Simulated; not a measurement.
**SiH5 (doublet): correlated methods under varied settings at distance H1–H2 along a hydrogen transfer = 0.745 Å**

Aim: run SiH5 (doublet) at one geometry under a spread of methods and options, and see what each costs and gives.

Method: the settings change from run to run; program: unnamed code, Gaussian basis.

5 further runs of the same task are left out: 5 that didn't finish.

## (1) The geometry

The geometry derives from fragments relaxed apart (PBE0/def2-TZVP) and kept rigid, so it is no stationary point. A hydrogen atom is moved between rigid fragments.

6 atoms, charge 0, spin multiplicity 2.

Atoms are counted from 1 here; the program's logs count them from 0.

Bond lengths: H1–H2 0.745 Å, Si3–H4 1.486 Å, Si3–H5 1.486 Å, Si3–H6 1.486 Å. Angles: H4–Si3–H5 111.3°, H4–Si3–H6 111.3°, H5–Si3–H6 111.3°.

## (2) MP2 on UHF/6-31++G**

in.yaml reads:

```yaml
crystal:
  periodic: [false, false, false]
  atoms:
    - {symbol: H, position_ang: [-2.675503, 0.000000, -0.000001]}
    - {symbol: H, position_ang: [-1.930503, 0.000000, -0.000001]}
    - {symbol: Si, position_ang: [0.105497, 0.000000, 0.000000]}
    - {symbol: H, position_ang: [0.555471, -1.416253, 0.000000]}
    - {symbol: H, position_ang: [0.555471, 0.708126, -1.226511]}
    - {symbol: H, position_ang: [0.555470, 0.708127, 1.226511]}
basis:
  gaussian: {orbitals: "6-31++G**"}
magnetization: {spin_polarized: true, initial_magnetization: 1}
correlation: {method: mp2, electrons: valence}
```

Started as:

```bash
$ dft run in.yaml --threads 1 --pin off --events-out ev --progress --plain --max-ram 2393MiB
```

Output:

```text
Functional definition: HF
  name "HF"
  cite "Fock, Z. Phys. 61, 126 (1930) doi:10.1007/BF01340294"
  parent pbe
  exchange = exact_x
  correlation = 0
472 factors; integrals over basis functions are off by at most 1.5e-3 eV
mean field evaluation 1: about -7937.2537 eV, gradient 7.8e0 eV
mean field evaluation 2: about -7937.2742 eV, gradient 7.8e0 eV
mean field evaluation 4: about -7938.1114 eV, gradient 6.0e-1 eV
mean field evaluation 8: about -7938.1190 eV, gradient 9.3e-4 eV
mean field -7938.11897697 eV, -291.7204917534 hartree, gradient 1.5e-6 eV, S^2 0.761250; 0 other end points of the search recorded, 0 dependent functions left out
5 core orbitals not correlated: weight in the atoms' cores, before any rotation towards them, 1.000 or more for the frozen orbitals, at most 0.000 for the correlated occupied ones
reference -7938.11897697 eV, -291.7204917534 hartree; 5, 4 occupied and 43, 44 virtual orbitals, 472 factors
second order -3.22604694 eV of doubles, -0.00000000 eV of singles
Total energy: -7941.34502391 eV, -291.8390467919 hartree
```

Run time: 0.45 s. Hardware: 1 thread of Intel Xeon Platinum 8259CL at 2.50GHz, shared host.

From the report: ⟨S²⟩ of the determinant 0.761 (pure doublet: 0.75).

## (3) MRCISD+Q(1,5)/6-31G

Changes to in.yaml since step 2:

```diff
@@ -10,4 +10,4 @@
 basis:
-  gaussian: {orbitals: "6-31++G**"}
-magnetization: {spin_polarized: true, initial_magnetization: 1}
-correlation: {method: mp2, electrons: valence}
+  gaussian: {orbitals: 6-31G}
+magnetization: {spin_polarized: false, initial_magnetization: 1}
+correlation: {method: fic_mrcisd_q, electrons: valence, active_space: {window: {electrons: 1, orbitals: 5}, states: [{multiplicity: 2, weights: [0.5, 1]}]}}
```

The command is unchanged.

Output, shortened:

```text
Functional definition: HF
  name "HF"
  cite "Fock, Z. Phys. 61, 126 (1930) doi:10.1007/BF01340294"
  parent pbe
[...]
505 factors; integrals over basis functions are off by at most 1.0e-7 eV
[...]
mean field -7936.69198913 eV, -291.6680509174 hartree, gradient 7.7e-6 eV, S^2 0.750000; 0 other end points of the search recorded, 0 dependent functions left out
reference -7936.69198913 eV, -291.6680509174 hartree; 10, 9 occupied and 13, 14 virtual orbitals, 505 factors
state -7936.56167565 eV, -291.6632619855 hartree
state -7930.69515830 eV, -291.4476714493 hartree
contracted CI cycle   1: correlation 0.00000000 eV, 0.0000000000 hartree, residual 1.11e1 eV
contracted CI cycle   2: correlation -2.53535071 eV, -0.0931724202 hartree, residual 1.78e0 eV
contracted CI cycle   3: correlation -2.62944278 eV, -0.0966302398 hartree, residual 4.55e-1 eV
contracted CI cycle   4: correlation -2.63398019 eV, -0.0967969867 hartree, residual 9.66e-2 eV
[...]
contracted CI cycle   2: correlation -2.54516244 eV, -0.0935329945 hartree, residual 1.83e0 eV
contracted CI cycle   3: correlation -2.64267699 eV, -0.0971165881 hartree, residual 4.48e-1 eV
contracted CI cycle   4: correlation -2.64797937 eV, -0.0973114469 hartree, residual 1.30e-1 eV
contracted CI cycle   5: correlation -2.64854499 eV, -0.0973322331 hartree, residual 5.14e-2 eV
contracted CI cycle   6: correlation -2.64864665 eV, -0.0973359690 hartree, residual 2.29e-2 eV
contracted CI cycle   7: correlation -2.64866988 eV, -0.0973368227 hartree, residual 1.26e-2 eV
contracted CI cycle   8: correlation -2.64867592 eV, -0.0973370448 hartree, residual 5.53e-3 eV
contracted CI cycle   9: correlation -2.64867676 eV, -0.0973370757 hartree, residual 1.77e-3 eV
contracted CI cycle  10: correlation -2.64867684 eV, -0.0973370786 hartree, residual 5.35e-4 eV
state -7930.69515830 eV, -291.4476714493 hartree; corrected -7933.55585635 eV, -291.5528001635 hartree
WARN: 3 active orbitals are nearly empty or full. The corrections depend on them more than the energy does, and are more stable in an active space without them
Total energy: -7935.49598406 eV, -291.6240985417 hartree
```

Run time: 2 s. Hardware: 1 thread of Intel Xeon Platinum 8259CL at 2.50GHz, shared host.

From the report: 4 determinants; active occupations (of the averaged states) 0.67, 0.33, 0.00, 0.00, 0.00. The report marks this result as in doubt.

## (4) BCCD(T) on ROHF/cc-pVDZ

Changes to in.yaml since step 3:

```diff
@@ -10,4 +10,5 @@
 basis:
-  gaussian: {orbitals: 6-31G}
+  gaussian: {orbitals: cc-pVDZ}
 magnetization: {spin_polarized: false, initial_magnetization: 1}
-correlation: {method: fic_mrcisd_q, electrons: valence, active_space: {window: {electrons: 1, orbitals: 5}, states: [{multiplicity: 2, weights: [0.5, 1]}]}}
+correlation: {method: bccd_t, electrons: outside_noble_gas}
+output: {forces: true}
```

The command is unchanged.

Output, shortened:

```text
Functional definition: HF
  name "HF"
  cite "Fock, Z. Phys. 61, 126 (1930) doi:10.1007/BF01340294"
  parent pbe
[...]
395 factors; integrals over basis functions are off by at most 1.2e-3 eV
[...]
mean field -7938.30658006 eV, -291.7273860399 hartree, gradient 2.2e-6 eV, S^2 0.750000; 0 other end points of the search recorded, 0 dependent functions left out
5 core orbitals not correlated: weight in the atoms' cores, before any rotation towards them, 1.000 or more for the frozen orbitals, at most 0.000 for the correlated occupied ones
reference -7938.30658006 eV, -291.7273860399 hartree; 5, 4 occupied and 33, 34 virtual orbitals, 395 factors
second order -3.45780641 eV of doubles, -0.04463398 eV of singles
cycle   1  -4.21219535 eV  change   -7.1e-1 eV  update   6.0e-2
[...]
cycle  11  -4.45779152 eV  change   -2.9e-7 eV  update   1.2e-6
perturbative correction -0.07579421 eV, -0.0027853858 hartree
[...]
Total energy: -7942.84016579 eV, -291.8939922424 hartree
Atom 0 at    -2.675503     0.000000    -0.000001 Å, force    -1.762446     0.000000    -0.000001 eV/Å
Atom 1 at    -1.930503     0.000000    -0.000001 Å, force     0.732112    -0.000000     0.000000 eV/Å
Atom 2 at     0.105497     0.000000     0.000000 Å, force     0.830692    -0.000004     0.000000 eV/Å
Atom 3 at     0.555471    -1.416253     0.000000 Å, force     0.066547    -0.125315     0.000000 eV/Å
Atom 4 at     0.555471     0.708126    -1.226511 Å, force     0.066548     0.062659    -0.108529 eV/Å
Atom 5 at     0.555470     0.708127     1.226511 Å, force     0.066548     0.062660     0.108529 eV/Å
Dipole moment:    -0.051928     0.000000    -0.000000 e Å
```

Wall time 4.9 s (1 thread of Intel Xeon Platinum 8259CL at 2.50GHz, shared host).

From the report: correlation -4.5336 eV; largest double amplitude 0.03.

## (5) BCCD(T) on UHF/6-31G*

Changes to in.yaml since step 4:

```diff
@@ -10,4 +10,4 @@
 basis:
-  gaussian: {orbitals: cc-pVDZ}
-magnetization: {spin_polarized: false, initial_magnetization: 1}
+  gaussian: {orbitals: "6-31G*"}
+magnetization: {spin_polarized: true, initial_magnetization: 1}
 correlation: {method: bccd_t, electrons: outside_noble_gas}
```

Launched as before.

Output, shortened:

```text
Functional definition: HF
  name "HF"
  cite "Fock, Z. Phys. 61, 126 (1930) doi:10.1007/BF01340294"
  parent pbe
[...]
325 factors; integrals over basis functions are off by at most 9.9e-4 eV
[...]
mean field -7937.82470946 eV, -291.7096776219 hartree, gradient 3.3e-6 eV, S^2 0.762075; 0 other end points of the search recorded, 0 dependent functions left out
5 core orbitals not correlated: weight in the atoms' cores, before any rotation towards them, 1.000 or more for the frozen orbitals, at most 0.000 for the correlated occupied ones
reference -7937.82470946 eV, -291.7096776219 hartree; 5, 4 occupied and 19, 20 virtual orbitals, 325 factors
second order -2.39561716 eV of doubles, -0.00000000 eV of singles
cycle   1  -2.95172829 eV  change   -5.6e-1 eV  update   5.9e-2
[...]
cycle  10  -3.20263299 eV  change   -1.7e-6 eV  update   3.0e-6
perturbative correction -0.05876954 eV, -0.0021597409 hartree
[...]
Total energy: -7941.08611200 eV, -291.8295319544 hartree
Atom 0 at    -2.675503     0.000000    -0.000001 Å, force    -1.184462     0.000000    -0.000000 eV/Å
Atom 1 at    -1.930503     0.000000    -0.000001 Å, force     0.002004    -0.000000     0.000000 eV/Å
Atom 2 at     0.105497     0.000000     0.000000 Å, force     0.933189    -0.000004     0.000000 eV/Å
Atom 3 at     0.555471    -1.416253     0.000000 Å, force     0.083089    -0.124155     0.000000 eV/Å
Atom 4 at     0.555471     0.708126    -1.226511 Å, force     0.083090     0.062080    -0.107525 eV/Å
Atom 5 at     0.555470     0.708127     1.226511 Å, force     0.083090     0.062080     0.107525 eV/Å
Dipole moment:    -0.047310     0.000000    -0.000000 e Å
```

It took 2.4 s on 1 thread of Intel Xeon Platinum 8259CL at 2.50GHz, shared host.

From the report: ⟨S²⟩ of the determinant 0.762 (pure doublet: 0.75); correlation -3.2614 eV; largest double amplitude 0.03.

## (6) All runs side by side

 † marks a result that the program doubts.

```csv
level,correlated,functions,energy (eV),time
MP2 on UHF/6-31++G**,valence,53,-7941.3450,0.45 s
"MRCISD+Q(1,5)/6-31G (mean of several states) †",valence,23,-7935.4960,2 s
BCCD(T) on ROHF/cc-pVDZ,outside noble gas,43,-7942.8402,4.9 s
BCCD(T) on UHF/6-31G*,outside noble gas,29,-7941.0861,2.4 s
```

## (7) Outcome

| quantity | value |
| --- | --- |
| runs | 4 |
| quickest | MP2 on UHF/6-31++G**, 0.45 s |
| slowest | BCCD(T) on ROHF/cc-pVDZ, 4.9 s |

What this shows: Total energies in different bases, with other cores or another treatment of relativity can't be set against each other. BCCD(T) on ROHF/cc-pVDZ took 11 times as long as MP2 on UHF/6-31++G**; the jobs differ in more than the method.
